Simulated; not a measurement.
**BeLi (doublet): PBE, BLYP, r2SCAN, B97M-V, PBE0, B3LYP, wB97M-V, B2PLYP over vertical spin and charge gaps, def2-QZVPP**

Aim: run BeLi (doublet) with these functionals over vertical spin and charge gaps, and hold them against the top wave-function level at the same points.

Computed with an electronic-structure code, Gaussian basis. Level: def2-QZVPP, all electrons in the functionals, frozen cores in the correlation of double hybrids and RPA.

To be run: PBE, BLYP, r2SCAN, B97M-V, PBE0, B3LYP, wB97M-V, B2PLYP, at charge 0, doublet; charge 0, quartet; charge 1, singlet; charge 1, triplet.

2 further runs of the same task are left out: 2 set aside as unsound or not needed.

## (1) The system

The geometry is a PBE0/def2-TZVP stationary point (not a proven minimum).

2 atoms, charge 0, spin multiplicity 2.

Atoms are counted from 1 here; the program's logs count them from 0.

No contacts short enough for the rule that draws bonds.

Coordinates:

```xyz
2
charge 0, multiplicity 2
Li    0.0000    0.0000    0.0000
Be    0.0000    0.0000    2.5848
```

No dispersion term is added; B97M-V, wB97M-V hold VV10 nonlocal correlation. B3LYP takes the VWN-RPA correlation.

The geometry shown and the zero of energy belong to the point charge 0, doublet. The yardstick, UCCSD(T), and other wave-function levels (R restricted, U unrestricted, valence and pair active spaces) come from earlier runs.

## (2) PBE, charge 0, doublet

in.yaml

```yaml
crystal:
  periodic: [false, false, false]
  atoms:
    - {symbol: Li, position_ang: [0.000000, 0.000000, 0.000000]}
    - {symbol: Be, position_ang: [0.000000, 0.000000, 2.584800]}
basis:
  gaussian: {orbitals: "def2-QZVPP.json"}
magnetization: {spin_polarized: true, initial_magnetization: 1}
hamiltonian: {xc: {name: PBE}}
output: {orbitals: {seedname: orbitals}}
```

Launch:

```bash
$ dft run in.yaml --threads 1 --pin off --events-out ev --progress --plain --max-ram 2393MiB
```

Standard output, shortened:

```text
Functional definition: PBE
  name "PBE"
  cite "Perdew, Burke & Ernzerhof, Phys. Rev. Lett. 77, 3865 (1996) doi:10.1103/PhysRevLett.77.3865"
  parent pbe
[...]
331 factors; their error is unknown
[...]
mean field -601.72526684 eV, -22.1129956924 hartree, gradient 2.7e-5 eV, S^2 0.763973; 7 other end points of the search recorded, 0 dependent functions left out
reference -601.72531110 eV, -22.1129973189 hartree; 4, 3 occupied and 67, 68 virtual orbitals, 331 factors
Total energy: -601.72531110 eV, -22.1129973189 hartree
```

Run time: 3 s. Hardware: 1 thread of Arm Neoverse V2, shared host.

From the report: ⟨S²⟩ of the determinant 0.764 (pure doublet: 0.75).

## (3) PBE, charge 0, quartet

in.yaml, as its differences from that of step 2:

```diff
@@ -7,3 +7,3 @@
   gaussian: {orbitals: "def2-QZVPP.json"}
-magnetization: {spin_polarized: true, initial_magnetization: 1}
+magnetization: {spin_polarized: true, initial_magnetization: 3}
 hamiltonian: {xc: {name: PBE}}
```

Launched as before.

Standard output, shortened:

```text
Functional definition: PBE
  name "PBE"
  cite "Perdew, Burke & Ernzerhof, Phys. Rev. Lett. 77, 3865 (1996) doi:10.1103/PhysRevLett.77.3865"
  parent pbe
[...]
331 factors; their error is unknown
[...]
mean field -599.51329895 eV, -22.0317073716 hartree, gradient 2.2e-5 eV, S^2 3.750003; 14 other end points of the search recorded, 0 dependent functions left out
reference -599.51334736 eV, -22.0317091507 hartree; 5, 2 occupied and 66, 69 virtual orbitals, 331 factors
Total energy: -599.51334736 eV, -22.0317091507 hartree
```

It took 6 s on 1 thread of Arm Neoverse V2, shared host.

From the report: ⟨S²⟩ of the determinant 3.750 (pure quartet: 3.75).

From charge 0, doublet: +51.0 kcal/mol.

## (4) PBE, charge 1, singlet

in.yaml, as its differences from that of step 3:

```diff
@@ -7,3 +7,4 @@
   gaussian: {orbitals: "def2-QZVPP.json"}
-magnetization: {spin_polarized: true, initial_magnetization: 3}
+total_charge: 1
+magnetization: {spin_polarized: true, initial_magnetization: 0}
 hamiltonian: {xc: {name: PBE}}
```

The command is unchanged.

Standard output, shortened:

```text
Functional definition: PBE
  name "PBE"
  cite "Perdew, Burke & Ernzerhof, Phys. Rev. Lett. 77, 3865 (1996) doi:10.1103/PhysRevLett.77.3865"
  parent pbe
[...]
331 factors; their error is unknown
[...]
mean field -596.28406114 eV, -21.9130350709 hartree, gradient 1.3e-5 eV, S^2 0.000000; 2 other end points of the search recorded, 0 dependent functions left out
reference -596.28410038 eV, -21.9130365132 hartree; 3, 3 occupied and 68, 68 virtual orbitals, 331 factors
Total energy: -596.28410038 eV, -21.9130365132 hartree
```

Run time: 1.3 s. Hardware: 1 thread of Arm Neoverse V2, shared host.

From the report: ⟨S²⟩ of the determinant 0.000 (pure singlet: 0.00).

From charge 0, doublet: +125.5 kcal/mol.

## (5) PBE, charge 1, triplet

in.yaml, as its differences from that of step 4:

```diff
@@ -8,3 +8,3 @@
 total_charge: 1
-magnetization: {spin_polarized: true, initial_magnetization: 0}
+magnetization: {spin_polarized: true, initial_magnetization: 2}
 hamiltonian: {xc: {name: PBE}}
```

Same command.

Standard output, shortened:

```text
Functional definition: PBE
  name "PBE"
  cite "Perdew, Burke & Ernzerhof, Phys. Rev. Lett. 77, 3865 (1996) doi:10.1103/PhysRevLett.77.3865"
  parent pbe
[...]
331 factors; their error is unknown
[...]
mean field -594.13988046 eV, -21.8342378845 hartree, gradient 5.8e-6 eV, S^2 2.000004; 4 other end points of the search recorded, 0 dependent functions left out
reference -594.13994223 eV, -21.8342401544 hartree; 4, 2 occupied and 67, 69 virtual orbitals, 331 factors
Total energy: -594.13994223 eV, -21.8342401544 hartree
```

It took 2 s on 1 thread of Arm Neoverse V2, shared host.

From the report: ⟨S²⟩ of the determinant 2.000 (pure triplet: 2.00).

From charge 0, doublet: +174.9 kcal/mol.

## (6) BLYP, charge 0, doublet

in.yaml

```yaml
crystal:
  periodic: [false, false, false]
  atoms:
    - {symbol: Li, position_ang: [0.000000, 0.000000, 0.000000]}
    - {symbol: Be, position_ang: [0.000000, 0.000000, 2.584800]}
basis:
  gaussian: {orbitals: "def2-QZVPP.json"}
magnetization: {spin_polarized: true, initial_magnetization: 1}
hamiltonian: {xc: {name: BLYP}}
```

Same command.

Standard output, shortened:

```text
Functional definition: BLYP
  name "BLYP"
  cite "Becke, Phys. Rev. A 38, 3098 (1988) doi:10.1103/PhysRevA.38.3098"
  cite "Lee, Yang & Parr, Phys. Rev. B 37, 785 (1988) doi:10.1103/PhysRevB.37.785"
[...]
331 factors; their error is unknown
[...]
mean field -603.06035583 eV, -22.1620593079 hartree, gradient 3.4e-5 eV, S^2 0.760079; 6 other end points of the search recorded, 0 dependent functions left out
reference -603.06060617 eV, -22.1620685076 hartree; 4, 3 occupied and 67, 68 virtual orbitals, 331 factors
Total energy: -603.06060617 eV, -22.1620685076 hartree
```

Wall time 3.7 s (1 thread of Arm Neoverse V2, shared host).

From the report: ⟨S²⟩ of the determinant 0.760 (pure doublet: 0.75).

## (7) BLYP, charge 0, quartet

in.yaml, as its differences from that of step 6:

```diff
@@ -7,3 +7,3 @@
   gaussian: {orbitals: "def2-QZVPP.json"}
-magnetization: {spin_polarized: true, initial_magnetization: 1}
+magnetization: {spin_polarized: true, initial_magnetization: 3}
 hamiltonian: {xc: {name: BLYP}}
```

The command is unchanged.

Standard output, shortened:

```text
Functional definition: BLYP
  name "BLYP"
  cite "Becke, Phys. Rev. A 38, 3098 (1988) doi:10.1103/PhysRevA.38.3098"
  cite "Lee, Yang & Parr, Phys. Rev. B 37, 785 (1988) doi:10.1103/PhysRevB.37.785"
[...]
331 factors; their error is unknown
[...]
mean field -600.60021677 eV, -22.0716508649 hartree, gradient 7.1e-6 eV, S^2 3.750008; 14 other end points of the search recorded, 0 dependent functions left out
reference -600.60052963 eV, -22.0716623621 hartree; 5, 2 occupied and 66, 69 virtual orbitals, 331 factors
Total energy: -600.60052963 eV, -22.0716623621 hartree
```

Wall time 7.5 s (1 thread of Arm Neoverse V2, shared host).

From the report: ⟨S²⟩ of the determinant 3.750 (pure quartet: 3.75).

From charge 0, doublet: +56.7 kcal/mol.

## (8) BLYP, charge 1, singlet

in.yaml, as its differences from that of step 7:

```diff
@@ -7,3 +7,4 @@
   gaussian: {orbitals: "def2-QZVPP.json"}
-magnetization: {spin_polarized: true, initial_magnetization: 3}
+total_charge: 1
+magnetization: {spin_polarized: true, initial_magnetization: 0}
 hamiltonian: {xc: {name: BLYP}}
```

The command is unchanged.

Standard output, shortened:

```text
Functional definition: BLYP
  name "BLYP"
  cite "Becke, Phys. Rev. A 38, 3098 (1988) doi:10.1103/PhysRevA.38.3098"
  cite "Lee, Yang & Parr, Phys. Rev. B 37, 785 (1988) doi:10.1103/PhysRevB.37.785"
[...]
331 factors; their error is unknown
[...]
mean field -597.75008424 eV, -21.9669104262 hartree, gradient 7.1e-6 eV, S^2 0.000000; 1 other end points of the search recorded, 0 dependent functions left out
reference -597.75034665 eV, -21.9669200698 hartree; 3, 3 occupied and 68, 68 virtual orbitals, 331 factors
Total energy: -597.75034665 eV, -21.9669200698 hartree
```

It took 1.8 s on 1 thread of Arm Neoverse V2, shared host.

From the report: ⟨S²⟩ of the determinant 0.000 (pure singlet: 0.00).

From charge 0, doublet: +122.5 kcal/mol.

## (9) BLYP, charge 1, triplet

in.yaml, as its differences from that of step 8:

```diff
@@ -8,3 +8,3 @@
 total_charge: 1
-magnetization: {spin_polarized: true, initial_magnetization: 0}
+magnetization: {spin_polarized: true, initial_magnetization: 2}
 hamiltonian: {xc: {name: BLYP}}
```

Same command.

Standard output, shortened:

```text
Functional definition: BLYP
  name "BLYP"
  cite "Becke, Phys. Rev. A 38, 3098 (1988) doi:10.1103/PhysRevA.38.3098"
  cite "Lee, Yang & Parr, Phys. Rev. B 37, 785 (1988) doi:10.1103/PhysRevB.37.785"
[...]
331 factors; their error is unknown
[...]
mean field -595.46667458 eV, -21.8829966689 hartree, gradient 1.0e-5 eV, S^2 2.000009; 4 other end points of the search recorded, 0 dependent functions left out
reference -595.46702066 eV, -21.8830093872 hartree; 4, 2 occupied and 67, 69 virtual orbitals, 331 factors
Total energy: -595.46702066 eV, -21.8830093872 hartree
```

It took 2.1 s on 1 thread of Arm Neoverse V2, shared host.

From the report: ⟨S²⟩ of the determinant 2.000 (pure triplet: 2.00).

From charge 0, doublet: +175.1 kcal/mol.

## (10) r2SCAN, charge 0, doublet

in.yaml

```yaml
crystal:
  periodic: [false, false, false]
  atoms:
    - {symbol: Li, position_ang: [0.000000, 0.000000, 0.000000]}
    - {symbol: Be, position_ang: [0.000000, 0.000000, 2.584800]}
basis:
  gaussian: {orbitals: "def2-QZVPP.json"}
magnetization: {spin_polarized: true, initial_magnetization: 1}
hamiltonian: {xc: {name: r2SCAN}}
```

Same command.

Standard output, shortened:

```text
Functional definition: r2SCAN
  name "r2SCAN"
  cite "Furness, Kaplan, Ning, Perdew & Sun, J. Phys. Chem. Lett. 11, 8208 (2020) doi:10.1021/acs.jpclett.0c02405"
  cite "Furness, Kaplan, Ning, Perdew & Sun, J. Phys. Chem. Lett. 11, 9248 (2020) doi:10.1021/acs.jpclett.0c03077"
  parent r2scan
[...]
331 factors; their error is unknown
[...]
mean field -602.76943385 eV, -22.1513681220 hartree, gradient 1.1e-5 eV, S^2 0.782608; 6 other end points of the search recorded, 0 dependent functions left out
reference -602.76946628 eV, -22.1513693139 hartree; 4, 3 occupied and 67, 68 virtual orbitals, 331 factors
Total energy: -602.76946628 eV, -22.1513693139 hartree
```

Wall time 9 s (1 thread of Arm Neoverse V2, shared host).

From the report: ⟨S²⟩ of the determinant 0.783 (pure doublet: 0.75).

## (11) r2SCAN, charge 0, quartet

in.yaml, as its differences from that of step 10:

```diff
@@ -7,3 +7,3 @@
   gaussian: {orbitals: "def2-QZVPP.json"}
-magnetization: {spin_polarized: true, initial_magnetization: 1}
+magnetization: {spin_polarized: true, initial_magnetization: 3}
 hamiltonian: {xc: {name: r2SCAN}}
```

Same command.

Standard output, shortened:

```text
Functional definition: r2SCAN
  name "r2SCAN"
  cite "Furness, Kaplan, Ning, Perdew & Sun, J. Phys. Chem. Lett. 11, 8208 (2020) doi:10.1021/acs.jpclett.0c02405"
  cite "Furness, Kaplan, Ning, Perdew & Sun, J. Phys. Chem. Lett. 11, 9248 (2020) doi:10.1021/acs.jpclett.0c03077"
  parent r2scan
[...]
331 factors; their error is unknown
[...]
mean field -600.77189469 eV, -22.0779599122 hartree, gradient 1.3e-5 eV, S^2 3.750027; 16 other end points of the search recorded, 0 dependent functions left out
reference -600.77192260 eV, -22.0779609378 hartree; 5, 2 occupied and 66, 69 virtual orbitals, 331 factors
Total energy: -600.77192260 eV, -22.0779609378 hartree
```

Wall time 11 s (1 thread of Arm Neoverse V2, shared host).

From the report: ⟨S²⟩ of the determinant 3.750 (pure quartet: 3.75).

From charge 0, doublet: +46.1 kcal/mol.

## (12) r2SCAN, charge 1, singlet

in.yaml, as its differences from that of step 11:

```diff
@@ -7,3 +7,4 @@
   gaussian: {orbitals: "def2-QZVPP.json"}
-magnetization: {spin_polarized: true, initial_magnetization: 3}
+total_charge: 1
+magnetization: {spin_polarized: true, initial_magnetization: 0}
 hamiltonian: {xc: {name: r2SCAN}}
```

The command is unchanged.

Standard output, shortened:

```text
Functional definition: r2SCAN
  name "r2SCAN"
  cite "Furness, Kaplan, Ning, Perdew & Sun, J. Phys. Chem. Lett. 11, 8208 (2020) doi:10.1021/acs.jpclett.0c02405"
  cite "Furness, Kaplan, Ning, Perdew & Sun, J. Phys. Chem. Lett. 11, 9248 (2020) doi:10.1021/acs.jpclett.0c03077"
  parent r2scan
[...]
331 factors; their error is unknown
[...]
mean field -597.39108602 eV, -21.9537174851 hartree, gradient 4.9e-6 eV, S^2 0.000000; 2 other end points of the search recorded, 0 dependent functions left out
reference -597.39110376 eV, -21.9537181371 hartree; 3, 3 occupied and 68, 68 virtual orbitals, 331 factors
Total energy: -597.39110376 eV, -21.9537181371 hartree
```

Run time: 3.5 s. Hardware: 1 thread of Arm Neoverse V2, shared host.

From the report: ⟨S²⟩ of the determinant 0.000 (pure singlet: 0.00).

From charge 0, doublet: +124.0 kcal/mol.

## (13) r2SCAN, charge 1, triplet

in.yaml, as its differences from that of step 12:

```diff
@@ -8,3 +8,3 @@
 total_charge: 1
-magnetization: {spin_polarized: true, initial_magnetization: 0}
+magnetization: {spin_polarized: true, initial_magnetization: 2}
 hamiltonian: {xc: {name: r2SCAN}}
```

The command is unchanged.

Standard output, shortened:

```text
Functional definition: r2SCAN
  name "r2SCAN"
  cite "Furness, Kaplan, Ning, Perdew & Sun, J. Phys. Chem. Lett. 11, 8208 (2020) doi:10.1021/acs.jpclett.0c02405"
  cite "Furness, Kaplan, Ning, Perdew & Sun, J. Phys. Chem. Lett. 11, 9248 (2020) doi:10.1021/acs.jpclett.0c03077"
  parent r2scan
[...]
331 factors; their error is unknown
[...]
mean field -595.45888727 eV, -21.8827104908 hartree, gradient 9.5e-6 eV, S^2 2.000023; 4 other end points of the search recorded, 0 dependent functions left out
reference -595.45891048 eV, -21.8827113435 hartree; 4, 2 occupied and 67, 69 virtual orbitals, 331 factors
Total energy: -595.45891048 eV, -21.8827113435 hartree
```

Wall time 3.7 s (1 thread of Arm Neoverse V2, shared host).

From the report: ⟨S²⟩ of the determinant 2.000 (pure triplet: 2.00).

From charge 0, doublet: +168.6 kcal/mol.

(Continued in part 2 of 3.)
